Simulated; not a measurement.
**NH (triplet): correlated methods under varied settings**

What do other methods and options give for NH (triplet) at this geometry, and how long do they take?

Program: an electronic-structure code, Gaussian basis. Level of theory: the settings change from run to run. These are calculated values, not measurements.

13 further runs of the same task are left out: 1 that didn't finish, 12 set aside as unsound or not needed.

### Step 1. What is computed

The geometry is a PBE0/def2-TZVP stationary point (not a proven minimum) of the parent state, kept for this charge and spin.

2 atoms, charge 0, spin multiplicity 3.

Atoms are counted from 1 here; the program's logs count them from 0.

Bond lengths: N1–H2 1.039 Å.

### Step 2. BCCD/aug-cc-pVDZ

The input, in.yaml:

```yaml
crystal:
  periodic: [false, false, false]
  atoms:
    - {symbol: N, position_ang: [0.000000, 0.000000, 0.000000]}
    - {symbol: H, position_ang: [0.000000, 0.000000, 1.038535]}
basis:
  gaussian: {orbitals: aug-cc-pVDZ}
magnetization: {spin_polarized: true, initial_magnetization: 2}
hamiltonian: {xc: {name: PBE0}}
correlation: {method: bccd, electrons: outside_noble_gas}
accuracy: high
scf: {lower_state_search: full}
```

Command:

```console
$ dft run in.yaml --threads 1 --pin off --events-out ev --progress --plain --max-ram 2393MiB
```

Log, cut to the lines that bear on the results:

```text
Functional definition: PBE0
  name "PBE0"
  cite "Adamo & Barone, J. Chem. Phys. 110, 6158 (1999) doi:10.1063/1.478522"
  cite "Perdew, Burke & Ernzerhof, Phys. Rev. Lett. 77, 3865 (1996) doi:10.1103/PhysRevLett.77.3865"
  parent pbe
[...]
539 factors; integrals over basis functions are off by at most 3.3e-9 eV
[...]
mean field -1501.20690325 eV, -55.1683361398 hartree, gradient 9.0e-9 eV, S^2 2.006202; 2 other end points of the search recorded, 0 dependent functions left out
1 core orbitals not correlated: weight in the atoms' cores, before any rotation towards them, 1.000 or more for the frozen orbitals, at most 0.000 for the correlated occupied ones
reference -1495.77507867 eV, -54.9687202684 hartree; 4, 2 occupied and 27, 29 virtual orbitals, 539 factors
second order -3.09401242 eV of doubles, -0.05361689 eV of singles
cycle   1  -3.51552355 eV  change   -3.7e-1 eV  update   3.6e-2
[...]
cycle  23  -3.64360187 eV  change   1.3e-10 eV  update  2.2e-10
Total energy: -1499.41868054 eV, -55.1026201673 hartree
```

It took 1.6 s on 1 thread of Arm Neoverse V2, shared host.

From the report: ⟨S²⟩ of the determinant 2.006 (pure triplet: 2.00); correlation -3.6436 eV; largest double amplitude 0.03.

### Step 3. BCCD(T) on ROHF/x2c-TZVPPall

The input, in.yaml:

```yaml
crystal:
  periodic: [false, false, false]
  atoms:
    - {symbol: N, position_ang: [0.000000, 0.000000, 0.000000]}
    - {symbol: H, position_ang: [0.000000, 0.000000, 1.038535]}
basis:
  gaussian: {orbitals: x2c-TZVPPall}
magnetization: {spin_polarized: false, initial_magnetization: 2}
correlation: {method: bccd_t, electrons: all}
scf: {omitted_lower_state_checks: [cluster_reference]}
output: {forces: true}
```

The command is unchanged.

Log, cut to the lines that bear on the results:

```text
Functional definition: HF
  name "HF"
  cite "Fock, Z. Phys. 61, 126 (1930) doi:10.1007/BF01340294"
  parent pbe
[...]
271 factors; integrals over basis functions are off by at most 1.0e-3 eV
[...]
mean field -1496.76174681 eV, -55.0049796538 hartree, gradient 2.0e-6 eV, S^2 2.000000; 0 other end points of the search recorded, 0 dependent functions left out
reference -1496.76174681 eV, -55.0049796538 hartree; 5, 3 occupied and 40, 42 virtual orbitals, 271 factors
second order -4.28016873 eV of doubles, -0.12932247 eV of singles
cycle   1  -4.81947239 eV  change   -4.1e-1 eV  update   3.4e-2
[...]
cycle  11  -4.93123490 eV  change    2.3e-7 eV  update   7.2e-7
perturbative correction -0.10923267 eV, -0.0040142267 hartree
[...]
Total energy: -1501.80221438 eV, -55.1902134205 hartree
Relativity: scalar
Atom 0 at     0.000000     0.000000     0.000000 Å, force    -0.000000     0.000000     0.034813 eV/Å
Atom 1 at     0.000000     0.000000     1.038535 Å, force     0.000000    -0.000000    -0.034813 eV/Å
Dipole moment:    -0.000000     0.000000     0.326020 e Å
Checks for a lower state left out: cluster_reference
```

It took 2 s on 1 thread of Arm Neoverse V2, shared host.

From the report: correlation -5.0405 eV; largest double amplitude 0.04.

### Step 4. CASCI(6,6)/6-31G*

The input, in.yaml:

```yaml
crystal:
  periodic: [false, false, false]
  atoms:
    - {symbol: N, position_ang: [0.000000, 0.000000, 0.000000]}
    - {symbol: H, position_ang: [0.000000, 0.000000, 1.038535]}
basis:
  gaussian: {orbitals: "6-31G*", fitting: {mean_field: def2-universal-jkfit}}
magnetization: {spin_polarized: false, initial_magnetization: 2}
hamiltonian: {pseudopotentials: {relativity: scalar}}
correlation: {active_space: {window: {electrons: 6, orbitals: 6}, fixed_orbitals: true}}
scf: {lower_state_search: off}
output: {forces: true}
```

Same command.

Log, cut to the lines that bear on the results:

```text
Functional definition: HF
  name "HF"
  cite "Fock, Z. Phys. 61, 126 (1930) doi:10.1007/BF01340294"
  parent pbe
[...]
95 factors; integrals over basis functions are off by at most 3.0e-2 eV
[...]
mean field -1496.07358866 eV, -54.9796903082 hartree, gradient 7.1e-7 eV, S^2 2.000000; 0 other end points of the search recorded, 0 dependent functions left out
reference -1496.07358866 eV, -54.9796903082 hartree; 5, 3 occupied and 12, 14 virtual orbitals, 95 factors
state -1496.53898136 eV, -54.9967931746 hartree
[...]
Total energy: -1496.53898136 eV, -54.9967931746 hartree
Relativity: scalar
Atom 0 at     0.000000     0.000000     0.000000 Å, force    -0.000000     0.000000    -0.437511 eV/Å
Atom 1 at     0.000000     0.000000     1.038535 Å, force     0.000000    -0.000000     0.437511 eV/Å
Dipole moment:     0.000000    -0.000000     0.362915 e Å
Checks for a lower state left out: starts, cluster_reference, orbital_swaps, neighbouring_geometries, increment
```

It took 0.54 s on 1 thread of Arm Neoverse V2, shared host.

From the report: 104 determinants; active occupations 1.99, 1.99, 1.00, 1.00, 0.01, 0.01.

### Step 5. CCSDT on UHF/cc-pVDZ

The input, in.yaml:

```yaml
crystal:
  periodic: [false, false, false]
  atoms:
    - {symbol: N, position_ang: [0.000000, 0.000000, 0.000000]}
    - {symbol: H, position_ang: [0.000000, 0.000000, 1.038535]}
basis:
  gaussian: {orbitals: cc-pVDZ}
magnetization: {spin_polarized: true, initial_magnetization: 2}
correlation: {method: ccsdt, electrons: outside_noble_gas}
```

Same command.

Log, cut to the lines that bear on the results:

```text
Functional definition: HF
  name "HF"
  cite "Fock, Z. Phys. 61, 126 (1930) doi:10.1007/BF01340294"
  parent pbe
[...]
308 factors; integrals over basis functions are off by at most 2.4e-7 eV
[...]
mean field -1495.71495292 eV, -54.9665106877 hartree, gradient 1.3e-6 eV, S^2 2.013865; 0 other end points of the search recorded, 0 dependent functions left out
1 core orbitals not correlated: weight in the atoms' cores, before any rotation towards them, 1.000 or more for the frozen orbitals, at most 0.000 for the correlated occupied ones
reference -1495.71495292 eV, -54.9665106877 hartree; 4, 2 occupied and 14, 16 virtual orbitals, 308 factors
second order -2.82395995 eV of doubles, -0.00000000 eV of singles
cycle   1  -3.22412222 eV  change   -4.0e-1 eV  update   3.7e-2
[...]
cycle  14  -3.40593739 eV  change    7.5e-8 eV  update   8.5e-8
Total energy: -1499.12089030 eV, -55.0916765780 hartree
```

It took 0.57 s on 1 thread of Arm Neoverse V2, shared host.

From the report: ⟨S²⟩ of the determinant 2.014 (pure triplet: 2.00); correlation -3.4059 eV; T1 0.008; largest double amplitude 0.05.

### Step 6. MP2 on UHF/6-31++G**

The input, in.yaml:

```yaml
crystal:
  periodic: [false, false, false]
  atoms:
    - {symbol: N, position_ang: [0.000000, 0.000000, 0.000000]}
    - {symbol: H, position_ang: [0.000000, 0.000000, 1.038535]}
basis:
  gaussian: {orbitals: "6-31++G**"}
magnetization: {spin_polarized: true, initial_magnetization: 2}
correlation: {method: mp2, electrons: outside_noble_gas}
```

The command is unchanged.

Log:

```text
Functional definition: HF
  name "HF"
  cite "Fock, Z. Phys. 61, 126 (1930) doi:10.1007/BF01340294"
  parent pbe
  exchange = exact_x
  correlation = 0
233 factors; integrals over basis functions are off by at most 7.7e-4 eV
mean field evaluation 1: about -1495.3012 eV, gradient 8.1e0 eV
mean field evaluation 2: about -1495.3011 eV, gradient 8.1e0 eV
mean field evaluation 4: about -1495.6704 eV, gradient 7.2e-1 eV
mean field evaluation 8: about -1495.6749 eV, gradient 1.0e-6 eV
mean field -1495.67485256 eV, -54.9650370266 hartree, gradient 2.6e-6 eV, S^2 2.015370; 0 other end points of the search recorded, 0 dependent functions left out
1 core orbitals not correlated: weight in the atoms' cores, before any rotation towards them, 1.000 or more for the frozen orbitals, at most 0.000 for the correlated occupied ones
reference -1495.67485256 eV, -54.9650370266 hartree; 4, 2 occupied and 20, 22 virtual orbitals, 233 factors
second order -2.92030723 eV of doubles, -0.00000000 eV of singles
Total energy: -1498.59515978 eV, -55.0723563377 hartree
```

Run time: 0.09 s. Hardware: 1 thread of Arm Neoverse V2, shared host.

From the report: ⟨S²⟩ of the determinant 2.015 (pure triplet: 2.00).

### Step 7. CCSDT on ROHF/6-31++G**

The input, in.yaml:

```yaml
crystal:
  periodic: [false, false, false]
  atoms:
    - {symbol: N, position_ang: [0.000000, 0.000000, 0.000000]}
    - {symbol: H, position_ang: [0.000000, 0.000000, 1.038535]}
basis:
  gaussian: {orbitals: "6-31++G**"}
magnetization: {spin_polarized: false, initial_magnetization: 2}
correlation: {method: ccsdt, electrons: all}
output: {forces: true}
```

Same command.

Log, cut to the lines that bear on the results:

```text
Functional definition: HF
  name "HF"
  cite "Fock, Z. Phys. 61, 126 (1930) doi:10.1007/BF01340294"
  parent pbe
[...]
384 factors; integrals over basis functions are off by at most 1.1e-7 eV
[...]
mean field -1495.48075636 eV, -54.9579041231 hartree, gradient 6.8e-7 eV, S^2 2.000000; 0 other end points of the search recorded, 0 dependent functions left out
reference -1495.48075636 eV, -54.9579041231 hartree; 5, 3 occupied and 20, 22 virtual orbitals, 384 factors
second order -3.07399565 eV of doubles, -0.11871162 eV of singles
cycle   1  -3.59366683 eV  change   -4.0e-1 eV  update   3.9e-2
[...]
cycle  15  -3.77995156 eV  change    7.0e-7 eV  update   3.3e-7
[...]
Total energy: -1499.26070792 eV, -55.0968147806 hartree
Atom 0 at     0.000000     0.000000     0.000000 Å, force     0.000000     0.000000    -0.146041 eV/Å
Atom 1 at     0.000000     0.000000     1.038535 Å, force     0.000000     0.000000     0.146041 eV/Å
Dipole moment:    -0.000000    -0.000000     0.350751 e Å
```

Wall time 6.5 s (1 thread of Arm Neoverse V2, shared host).

From the report: correlation -3.7800 eV; T1 0.017; largest double amplitude 0.05.

### Step 8. The runs in one table

Where basis and cores are those of an earlier FCI/aug-cc-pVDZ run (-1499.5147 eV), and the state is the same kind, the miss against it is given.

| level | correlated | functions | energy (eV) | from FCI (meV) | time |
| --- | --- | --- | --- | --- | --- |
| BCCD/aug-cc-pVDZ (on PBE0 orbitals) | outside noble gas | 32 | -1499.4187 | 96.0 | 1.6 s |
| BCCD(T) on ROHF/x2c-TZVPPall | all | 45 | -1501.8022 |  | 2 s |
| CASCI(6,6)/6-31G* (relativity set) |  | 17 | -1496.5390 |  | 0.54 s |
| CCSDT on UHF/cc-pVDZ | outside noble gas | 19 | -1499.1209 |  | 0.57 s |
| MP2 on UHF/6-31++G** | outside noble gas | 25 | -1498.5952 |  | 0.09 s |
| CCSDT on ROHF/6-31++G** | all | 25 | -1499.2607 |  | 6.5 s |

### Step 9. Results

```
quantity                           value
    runs                               6
quickest    MP2 on UHF/6-31++G**, 0.09 s
 slowest  CCSDT on ROHF/6-31++G**, 6.5 s
```

Total energies in different bases, with other cores or another treatment of relativity can't be set against each other. CCSDT on ROHF/6-31++G** took 72 times as long as MP2 on UHF/6-31++G**; the jobs differ in more than the method. Cores frozen from Kohn-Sham orbitals shift the total energy.
